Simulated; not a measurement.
# CHNSi (triplet): one geometry, many settings at a displaced geometry (v1)

What do other methods and options give for CHNSi (triplet) at this geometry, and how long do they take?

Computed with an electronic-structure code, Gaussian basis. Level: the settings change from run to run.

29 further runs of the same task are left out: 12 that didn't finish, 17 set aside as unsound or not needed.

**1. What is computed**

The geometry is a PBE0/def2-TZVP stationary point (not a proven minimum) with its atoms shifted at random (size 0.040 Å).

4 atoms, charge 0, spin multiplicity 3.

Atoms are counted from 1 here; the program's logs count them from 0.

Bond lengths: C1–N2 1.220 Å, C1–H4 1.051 Å, N2–Si3 1.722 Å. Angles: N2–C1–H4 142.5°, C1–N2–Si3 177.8°.

**2. CCSD(T) on ROHF/def2-SVP**

Input file in.yaml:

```yaml
crystal:
  periodic: [false, false, false]
  atoms:
    - {symbol: C, position_ang: [0.002340, -0.205586, 0.819659]}
    - {symbol: N, position_ang: [0.001498, -0.121743, -0.397790]}
    - {symbol: Si, position_ang: [0.049469, -0.045711, -2.117193]}
    - {symbol: H, position_ang: [-0.053306, 0.373040, 1.695325]}
basis:
  gaussian: {orbitals: def2-SVP, point_charges: [{charge: -1.00, position_ang: [3.350, -0.874, -0.454]}]}
magnetization: {spin_polarized: false, initial_magnetization: 2}
hamiltonian: {pseudopotentials: {relativity: scalar}}
correlation: {method: ccsd_t, electrons: all, diis_vectors: 4}
output: {forces: true}
```

Command:

```sh
$ dft run in.yaml --threads 1 --pin off --events-out ev --progress --plain --max-ram 2393MiB
```

Output, cut to the lines that bear on the results:

```text
Functional definition: HF
  name "HF"
  cite "Fock, Z. Phys. 61, 126 (1930) doi:10.1007/BF01340294"
  parent pbe
[...]
505 factors; integrals over basis functions are off by at most 1.2e-3 eV
[...]
mean field -10398.57653406 eV, -382.1406392184 hartree, gradient 2.6e-6 eV, S^2 2.000000; 10 other end points of the search recorded, 0 dependent functions left out
[...]
determinant -10398.57653406 eV, -382.1406392184 hartree, with singles and doubles -10409.25107513 eV, -382.5329213672 hartree
determinant -10397.68400179 eV, -382.1078392625 hartree, with singles and doubles -10407.70706518 eV, -382.4761800481 hartree
determinant -10395.89381959 eV, -382.0420512802 hartree, with singles and doubles -10406.08375390 eV, -382.4165244588 hartree
reference -10398.57653406 eV, -382.1406392184 hartree; 15, 13 occupied and 36, 38 virtual orbitals, 505 factors
second order -9.67722120 eV of doubles, -0.15669239 eV of singles
cycle   1  -10.67134242 eV  change    3.2e-3 eV  update   4.8e-3
[...]
cycle  19  -10.67767365 eV  change    3.0e-7 eV  update   2.3e-7
perturbative correction -0.49887692 eV, -0.0183333888 hartree
[...]
Total energy: -10409.75308464 eV, -382.5513698764 hartree
Relativity: scalar
Atom 0 at     0.002340    -0.205586     0.819659 Å, force     0.107408    -0.980928    -1.682260 eV/Å
Atom 1 at     0.001498    -0.121743    -0.397790 Å, force    -0.048088     0.160724     0.041721 eV/Å
Atom 2 at     0.049469    -0.045711    -2.117193 Å, force     0.038484    -0.086843     0.307375 eV/Å
Atom 3 at    -0.053306     0.373040     1.695325 Å, force     0.010317     0.867361     1.288502 eV/Å
Dipole moment:     0.234776     0.054160     0.498808 e Å
```

It took 1.7 min on 1 thread of Intel Xeon at 2.50GHz, shared host; peak memory 0.32 GiB.

From the report: correlation -11.1766 eV; T1 0.048; largest double amplitude 0.09.

**3. HF/cc-pVDZ**

Input file in.yaml:

```yaml
crystal:
  periodic: [false, false, false]
  atoms:
    - {symbol: C, position_ang: [0.002340, -0.205586, 0.819659]}
    - {symbol: N, position_ang: [0.001498, -0.121743, -0.397790]}
    - {symbol: Si, position_ang: [0.049469, -0.045711, -2.117193]}
    - {symbol: H, position_ang: [-0.053306, 0.373040, 1.695325]}
basis:
  gaussian: {orbitals: cc-pVDZ}
magnetization: {spin_polarized: true, initial_magnetization: 2}
hamiltonian: {xc: hf}
output: {forces: true, orbitals: {seedname: orbitals}}
```

Launched as before.

Output, cut to the lines that bear on the results:

```text
Functional definition: HF
  name "HF"
  cite "Fock, Z. Phys. 61, 126 (1930) doi:10.1007/BF01340294"
  parent pbe
[...]
498 factors; integrals over basis functions are off by at most 1.1e-3 eV
[...]
mean field -10387.83383821 eV, -381.7458524274 hartree, gradient 1.6e-5 eV, S^2 2.315249; 0 other end points of the search recorded, 0 dependent functions left out
[...]
reference -10387.83383821 eV, -381.7458524274 hartree; 15, 13 occupied and 36, 38 virtual orbitals, 498 factors
Total energy: -10387.83383821 eV, -381.7458524274 hartree
Atom 0 at     0.002340    -0.205586     0.819659 Å, force     0.066038    -1.088765    -1.029226 eV/Å
Atom 1 at     0.001498    -0.121743    -0.397790 Å, force     0.063581     0.310224    -0.485175 eV/Å
Atom 2 at     0.049469    -0.045711    -2.117193 Å, force    -0.044229    -0.073611     0.599138 eV/Å
Atom 3 at    -0.053306     0.373040     1.695325 Å, force    -0.085390     0.852152     0.915263 eV/Å
Dipole moment:    -0.013823     0.105250     0.508030 e Å
```

Wall time 4.7 s (1 thread of Intel Xeon at 2.50GHz, shared host).

From the report: ⟨S²⟩ of the determinant 2.315 (pure triplet: 2.00).

**4. CISD/cc-pVDZ**

Input file in.yaml:

```yaml
crystal:
  periodic: [false, false, false]
  atoms:
    - {symbol: C, position_ang: [0.002340, -0.205586, 0.819659]}
    - {symbol: N, position_ang: [0.001498, -0.121743, -0.397790]}
    - {symbol: Si, position_ang: [0.049469, -0.045711, -2.117193]}
    - {symbol: H, position_ang: [-0.053306, 0.373040, 1.695325]}
basis:
  gaussian: {orbitals: cc-pVDZ, fitting: {mean_field: def2-universal-jkfit}}
magnetization: {spin_polarized: false, initial_magnetization: 2}
correlation: {active_space: {ras: {orbitals: [6, 2, 36], electrons: 14, max_holes: 2, max_particles: 2}, fixed_orbitals: true}}
```

The command is unchanged.

Output:

```text
Functional definition: HF
  name "HF"
  cite "Fock, Z. Phys. 61, 126 (1930) doi:10.1007/BF01340294"
  parent pbe
  exchange = exact_x
  correlation = 0
298 factors; integrals over basis functions are off by at most 2.2e-1 eV
mean field evaluation 1: about -10385.1219 eV, gradient 2.2e1 eV
mean field evaluation 2: about -10385.8564 eV, gradient 1.9e1 eV
mean field evaluation 4: about -10387.0287 eV, gradient 3.0e0 eV
mean field evaluation 8: about -10387.2199 eV, gradient 1.8e-1 eV
mean field evaluation 16: about -10386.5943 eV, gradient 3.6e0 eV
mean field evaluation 32: about -10387.1532 eV, gradient 1.5e0 eV
mean field -10387.22158164 eV, -381.7233524135 hartree, gradient 1.5e-6 eV, S^2 2.000000; 6 other end points of the search recorded, 0 dependent functions left out
reference -10387.22158164 eV, -381.7233524135 hartree; 15, 13 occupied and 36, 38 virtual orbitals, 298 factors
state -10396.32391661 eV, -382.0578570541 hartree
Total energy: -10396.32391661 eV, -382.0578570541 hartree
```

Run time: 21 s. Hardware: 1 thread of Intel Xeon at 2.50GHz, shared host.

From the report: 403,696 determinants.

**5. NEVPT2(14,9)/STO-3G**

Input file in.yaml:

```yaml
crystal:
  periodic: [false, false, false]
  atoms:
    - {symbol: C, position_ang: [0.002340, -0.205586, 0.819659]}
    - {symbol: N, position_ang: [0.001498, -0.121743, -0.397790]}
    - {symbol: Si, position_ang: [0.049469, -0.045711, -2.117193]}
    - {symbol: H, position_ang: [-0.053306, 0.373040, 1.695325]}
basis:
  gaussian: {orbitals: STO-3G}
magnetization: {spin_polarized: false, initial_magnetization: 2}
correlation: {method: sc_nevpt2, electrons: all, active_space: {window: {electrons: 14, orbitals: 9}}}
scf: {lower_state_search: full}
```

The command is unchanged.

Output, cut to the lines that bear on the results:

```text
Functional definition: HF
  name "HF"
  cite "Fock, Z. Phys. 61, 126 (1930) doi:10.1007/BF01340294"
  parent pbe
[...]
238 factors; integrals over basis functions are off by at most 2.9e-5 eV
[...]
mean field -10263.34450298 eV, -377.1709537396 hartree, gradient 1.2e-6 eV, S^2 2.000000; 10 other end points of the search recorded, 0 dependent functions left out
reference -10263.34450298 eV, -377.1709537396 hartree; 15, 13 occupied and 5, 7 virtual orbitals, 238 factors
state -10264.99915459 eV, -377.2317610648 hartree
state -10264.99915459 eV, -377.2317610648 hartree; corrected -10267.26759218 eV, -377.3151246087 hartree
Total energy: -10267.26759218 eV, -377.3151246087 hartree
```

It took 9 s on 1 thread of Intel Xeon at 2.50GHz, shared host.

From the report: 1,296 determinants; active occupations 2.00, 2.00, 2.00, 2.00, 1.98, 1.91, 1.02, 1.00, 0.10.

**6. The runs in one table**

Where basis and cores are those of an earlier UCCSDT(Q)/cc-pVDZ run (-10398.1997 eV), and the state is the same kind, the miss against it is given.

```
                                                           level         correlated  functions  energy (eV)  from UCCSDT(Q) (meV)     time
CCSD(T) on ROHF/def2-SVP (beside a point charge, relativity set)                all         51  -10409.7531                        1.7 min
                                                      HF/cc-pVDZ                            51  -10387.8338               10365.9    4.7 s
                                                    CISD/cc-pVDZ  outside noble gas         51  -10396.3239                1875.8     21 s
                                             NEVPT2(14,9)/STO-3G                all         20  -10267.2676                            9 s
```

**7. Summary of results**

```
quantity                                                                      value
    runs                                                                          4
quickest                                                          HF/cc-pVDZ, 4.7 s
 slowest  CCSD(T) on ROHF/def2-SVP (beside a point charge, relativity set), 1.7 min
```

**Reading.** Total energies in different bases, with other cores or another treatment of relativity can't be set against each other. CCSD(T) on ROHF/def2-SVP (beside a point charge, relativity set) took 22 times as long as HF/cc-pVDZ; the jobs differ in more than the method. Hartree-Fock, CASSCF and CASCI lack dynamic correlation by design.
